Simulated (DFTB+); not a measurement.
DFTB+ input (SCC-DFTB): The folder sk holds the Slater-Koster set scc that CP2K ships.

```
Geometry = xyzFormat {
3

C     -0.00000000    -0.00000000    -0.51434199
O      0.00000000     0.00000000     0.58709802
H     -0.00000000    -0.00000000    -1.61073223
}
Driver = GeometryOptimization {
  Optimizer = Rational {}
  MaxSteps = 500
  OutputPrefix = "geo_end"
  Convergence { GradElem = 1e-5 }
}
Hamiltonian = DFTB {
  SCC = Yes
  SCCTolerance = 1e-8
  MaxSCCIterations = 300
  Charge = 1
  SlaterKosterFiles = Type2FileNames {
    Prefix = "sk/"
    Separator = ""
    Suffix = ".spl"
    LowerCaseTypeName = Yes
  }
  MaxAngularMomentum {
    C = "p"
    H = "s"
    O = "p"
  }
  Filling = Fermi { Temperature [K] = 0 }
}
ParserOptions { ParserVersion = 14 }
```

Output:

```
|===============================================================================
|
|  DFTB+ development version
|
|  Copyright (C) 2006 - 2025  DFTB+ developers group
|
|===============================================================================
|
|  When publishing results obtained with DFTB+, please cite the following
|  reference:
|
|    Recent Developments in DFTB+, a Software Package for Efficient Atomistic
|    Quantum Mechanical Simulations, J. Phys. Chem. A 129, 5373−5390 (2025).
|    [https://doi.org/10.1021/acs.jpca.5c01146]
|
|  You should also cite additional publications crediting the parametrization
|  data you use. Please consult the documentation of the SK-files for the
|  references.
|
|===============================================================================

Reading input file 'dftb_in.hsd'
Parser version: 14

--------------------------------------------------------------------------------
Reading SK-files:
./sk/cc.spl
./sk/co.spl
./sk/ch.spl
./sk/oo.spl
./sk/oh.spl
./sk/hh.spl
Done.

Processed input in HSD format written to 'dftb_pin.hsd'

Starting initialization...
--------------------------------------------------------------------------------
WARNING!
-> Dipole printed for a charged system : origin dependent quantity
Mode:                        Geometry optimisation relaxation
Self consistent charges:     Yes
SCC-tolerance:                 0.100000E-07
Max. scc iterations:                    300
Shell resolved Hubbard:      No
Spin polarisation:           No
Nr. of up electrons:             5.000000
Nr. of down electrons:           5.000000
Periodic boundaries:         No
Electronic solver:           Relatively robust
Mixer:                       Broyden mixer
Mixing parameter:                  0.200000
Nr. of chrg. vec. in memory:            300
Max. SCC-cycles:                        300
Max. nr. of geometry steps:             500
Electronic temperature:              0.100000E-07 H      0.272114E-06 eV
Initial charges:             Set automatically (system chrg:   0.100E+01)
Included shells:             C:  s, p
                             O:  s, p
                             H:  s
Extra options:
                             Mulliken analysis
Force type                   original

--------------------------------------------------------------------------------

***  Geometry step: 0

 iSCC Total electronic   Diff electronic      SCC error
    1   -0.52516947E+01    0.00000000E+00    0.86328520E+00
    2   -0.52966660E+01   -0.52516947E+01    0.46499539E+00
    3   -0.53177944E+01   -0.44971254E-01    0.10239047E+00
    4   -0.53151611E+01   -0.21128374E-01    0.18804935E+00
    5   -0.53179046E+01    0.26332551E-02    0.81584753E-02
    6   -0.53179098E+01   -0.27434801E-02    0.35183271E-03
    7   -0.53179098E+01   -0.51772631E-05    0.12635033E-05
    8   -0.53179098E+01   -0.95257091E-08    0.12786705E-08

Total Energy:                       -5.0414445712 H         -137.1847 eV
Extrapolated to 0K:                 -5.0414445712 H         -137.1847 eV
Total Mermin free energy:           -5.0414445712 H         -137.1847 eV
Force related energy:               -5.0414445712 H         -137.1847 eV

>> Charges saved for restart in charges.bin

total energy  -5.0414446E+00 H       energy change -5.0414446E+00 H
gradient norm  4.2810397E-02 H/a0    max. gradient  3.2828992E-02 H/a0
step length    0.0000000E+00 a0      max. step      0.0000000E+00 a0

--------------------------------------------------------------------------------

***  Geometry step: 1

 iSCC Total electronic   Diff electronic      SCC error
    1   -0.53636653E+01    0.00000000E+00    0.35847044E-01
    2   -0.53637010E+01   -0.45755507E-01    0.21864640E-01
    3   -0.53637152E+01   -0.35676755E-04    0.29642708E-02
    4   -0.53637157E+01   -0.14280195E-04    0.82721349E-04
    5   -0.53637157E+01   -0.43334747E-06    0.56657857E-07
    6   -0.53637157E+01   -0.80953200E-09    0.44970694E-11

Total Energy:                       -5.0400814782 H         -137.1476 eV
Extrapolated to 0K:                 -5.0400814782 H         -137.1476 eV
Total Mermin free energy:           -5.0400814782 H         -137.1476 eV
Force related energy:               -5.0400814782 H         -137.1476 eV

>> Charges saved for restart in charges.bin

total energy  -5.0400815E+00 H       energy change  1.3630931E-03 H
gradient norm  1.1245132E-01 H/a0    max. gradient  8.2492232E-02 H/a0
step length    4.2732224E-02 a0      max. step      3.2769045E-02 a0

--------------------------------------------------------------------------------

***  Geometry step: 2

 iSCC Total electronic   Diff electronic      SCC error
    1   -0.53296269E+01    0.00000000E+00    0.26653082E-01
    2   -0.53296507E+01    0.34088824E-01    0.15667262E-01
    3   -0.53296593E+01   -0.23840869E-04    0.21127332E-02
    4   -0.53296595E+01   -0.86180440E-05    0.71222611E-04
    5   -0.53296595E+01   -0.21139285E-06    0.27567311E-07
    6   -0.53296595E+01   -0.54368954E-10    0.17200685E-11

Total Energy:                       -5.0417249446 H         -137.1923 eV
Extrapolated to 0K:                 -5.0417249446 H         -137.1923 eV
Total Mermin free energy:           -5.0417249446 H         -137.1923 eV
Force related energy:               -5.0417249446 H         -137.1923 eV

>> Charges saved for restart in charges.bin

total energy  -5.0417249E+00 H       energy change -1.6434665E-03 H
gradient norm  3.1056106E-03 H/a0    max. gradient  2.5356843E-03 H/a0
step length    3.0799922E-02 a0      max. step      2.2583104E-02 a0

--------------------------------------------------------------------------------

***  Geometry step: 3

 iSCC Total electronic   Diff electronic      SCC error
    1   -0.53302121E+01    0.00000000E+00    0.81079254E-03
    2   -0.53302121E+01   -0.55254714E-03    0.54158495E-03
    3   -0.53302121E+01   -0.62493628E-08    0.77019238E-04
    4   -0.53302121E+01   -0.32668064E-08    0.12755709E-07
    5   -0.53302121E+01   -0.40379877E-09    0.37303494E-13

Total Energy:                       -5.0417273875 H         -137.1924 eV
Extrapolated to 0K:                 -5.0417273875 H         -137.1924 eV
Total Mermin free energy:           -5.0417273875 H         -137.1924 eV
Force related energy:               -5.0417273875 H         -137.1924 eV

>> Charges saved for restart in charges.bin

total energy  -5.0417274E+00 H       energy change -2.4428688E-06 H
gradient norm  7.2299311E-04 H/a0    max. gradient  5.8328329E-04 H/a0
step length    1.5141114E-03 a0      max. step      1.1209412E-03 a0

--------------------------------------------------------------------------------

***  Geometry step: 4

 iSCC Total electronic   Diff electronic      SCC error
    1   -0.53301403E+01    0.00000000E+00    0.25007577E-03
    2   -0.53301403E+01    0.71805359E-04    0.19923377E-03
    3   -0.53301403E+01   -0.92402530E-09    0.34892638E-04
    4   -0.53301403E+01   -0.67831785E-09    0.12598557E-08

Total Energy:                       -5.0417278748 H         -137.1924 eV
Extrapolated to 0K:                 -5.0417278748 H         -137.1924 eV
Total Mermin free energy:           -5.0417278748 H         -137.1924 eV
Force related energy:               -5.0417278748 H         -137.1924 eV

>> Charges saved for restart in charges.bin

total energy  -5.0417279E+00 H       energy change -4.8735517E-07 H
gradient norm  3.7810089E-04 H/a0    max. gradient  3.0830695E-04 H/a0
step length    1.0731944E-03 a0      max. step      9.2793511E-04 a0

--------------------------------------------------------------------------------

***  Geometry step: 5

 iSCC Total electronic   Diff electronic      SCC error
    1   -0.53298641E+01    0.00000000E+00    0.20785144E-03
    2   -0.53298641E+01    0.27614081E-03    0.12092807E-03
    3   -0.53298641E+01   -0.15561659E-08    0.15545178E-04
    4   -0.53298641E+01   -0.55802296E-09    0.26535347E-08

Total Energy:                       -5.0417278471 H         -137.1924 eV
Extrapolated to 0K:                 -5.0417278471 H         -137.1924 eV
Total Mermin free energy:           -5.0417278471 H         -137.1924 eV
Force related energy:               -5.0417278471 H         -137.1924 eV

>> Charges saved for restart in charges.bin

total energy  -5.0417278E+00 H       energy change  2.7789500E-08 H
gradient norm  6.1405891E-04 H/a0    max. gradient  5.0040130E-04 H/a0
step length    2.5683159E-04 a0      max. step      2.0897973E-04 a0

--------------------------------------------------------------------------------

***  Geometry step: 6

 iSCC Total electronic   Diff electronic      SCC error
    1   -0.53299407E+01    0.00000000E+00    0.20158533E-03
    2   -0.53299407E+01   -0.76554289E-04    0.14273420E-03
    3   -0.53299407E+01   -0.21850877E-09    0.96380846E-05
    4   -0.53299407E+01   -0.21135893E-09    0.24655034E-09

Total Energy:                       -5.0417279499 H         -137.1924 eV
Extrapolated to 0K:                 -5.0417279499 H         -137.1924 eV
Total Mermin free energy:           -5.0417279499 H         -137.1924 eV
Force related energy:               -5.0417279499 H         -137.1924 eV

>> Charges saved for restart in charges.bin

total energy  -5.0417279E+00 H       energy change -1.0288114E-07 H
gradient norm  6.0634638E-06 H/a0    max. gradient  4.9384386E-06 H/a0
step length    5.2210885E-04 a0      max. step      4.5310852E-04 a0

Geometry converged

 Fermi distribution function

Geometry optimization step: 6

********************************************************************************
 iSCC Total electronic   Diff electronic      SCC error
    4   -0.53299407E+01   -0.21135893E-09    0.24655034E-09
********************************************************************************

 Total charge:     1.00000000

 Atomic gross charges (e)
 Atom           Charge
    1       0.48380222
    2       0.20176891
    3       0.31442888

Nr. of electrons (up):     10.00000000
Atom populations (up)
 Atom       Population
    1       3.51619778
    2       5.79823109
    3       0.68557112

l-shell populations (up)
 Atom Sh.   l       Population
    1   1   0       1.22605978
    1   2   1       2.29013800
    2   1   0       1.70295672
    2   2   1       4.09527437
    3   1   0       0.68557112

Orbital populations (up)
 Atom Sh.   l   m       Population  Label
    1   1   0   0       1.22605978  s
    1   2   1  -1       0.69345510  p_y
    1   2   1   0       0.90322779  p_z
    1   2   1   1       0.69345510  p_x
    2   1   0   0       1.70295672  s
    2   2   1  -1       1.30654490  p_y
    2   2   1   0       1.48218458  p_z
    2   2   1   1       1.30654490  p_x
    3   1   0   0       0.68557112  s

Fermi level:                        -0.5911517973 H          -16.0861 eV
Band energy:                        -9.2246251576 H         -251.0148 eV
TS:                                  0.0000000000 H            0.0000 eV
Band free energy (E-TS):            -9.2246251576 H         -251.0148 eV
Extrapolated E(0K):                 -9.2246251576 H         -251.0148 eV
Input / Output electrons (q):     10.0000000000     10.0000000000

Energy H0:                          -5.5169428545 H         -150.1237 eV
Energy SCC:                          0.1870021581 H            5.0886 eV
Total Electronic energy:            -5.3299406965 H         -145.0351 eV
Repulsive energy:                    0.2882127465 H            7.8427 eV
Total energy:                       -5.0417279499 H         -137.1924 eV
Extrapolated to 0:                  -5.0417279499 H         -137.1924 eV
Total Mermin free energy:           -5.0417279499 H         -137.1924 eV
Force related energy:               -5.0417279499 H         -137.1924 eV

Non-constrained calculation

SCC converged

Full geometry written in geo_end.{xyz|gen}

Warning: dipole moment is not defined absolutely!
Dipole moment:   -0.00000000    0.00000000   -1.20096270 au
Dipole moment:   -0.00000000    0.00000000   -3.05254294 Debye

Geometry converged
```

The dipole moment of an ion depends on the origin.
